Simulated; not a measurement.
Zinc-blende MgTe (metastable phase) was calculated with r²SCAN+rVV10 (plane waves, PAW).

Numerical settings: plane-wave cutoff 560 eV, 10×10×10 k mesh, Fermi–Dirac smearing 0.01 eV, scalar-relativistic PAW data made under PBE.

Response to compression and expansion:

```tsv
V (Å³/atom)	P (GPa)	direct gap at Γ (eV)
31.374	2.72	3.411
32.042	1.72	3.304
32.709	0.82	3.202
33.377	0.00	3.103
34.044	-0.73	3.008
34.712	-1.40	2.916
35.380	-2.00	2.828
```

A straight line through the gaps at Γ against ln V gives a volume deformation potential dE_g(Γ)/d ln V of -4.9 eV: the gap at Γ widens under compression.

Measured, for comparison: band gap 3.67 eV (2 K, zero-point motion not removed; as tabulated in arXiv:1206.3780).

Spin–orbit coupling is not included; with these elements it can move the gap by several tenths of an eV or more.

The program is a code for electronic structure.
